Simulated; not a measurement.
According to PBE+D3(BJ) (plane waves, PAW), C in the graphite structure (P6_3/mmc) relaxes to a = 2.465 Å, c = 6.755 Å. C on 2b has 3 nearest neighbours from 1.42 Å (trigonal planar); C on 2c has 3 nearest neighbours from 1.42 Å (trigonal planar).

Electronic character: no gap, with almost no states at the Fermi level (zero-gap or semimetallic).

Measured, for comparison: c (Å) 6.670 [0 K or low temperature; as given in Kristian Berland, Øyvind Borck, Per Hyldgaard, Computer Physics Communications (2010), arXiv:1007.3305] against 6.755. The calculation is for a static lattice.

Symmetry was held in the PBE+D3(BJ) relaxation.

Potentials: the later of the program's two PAW sets.
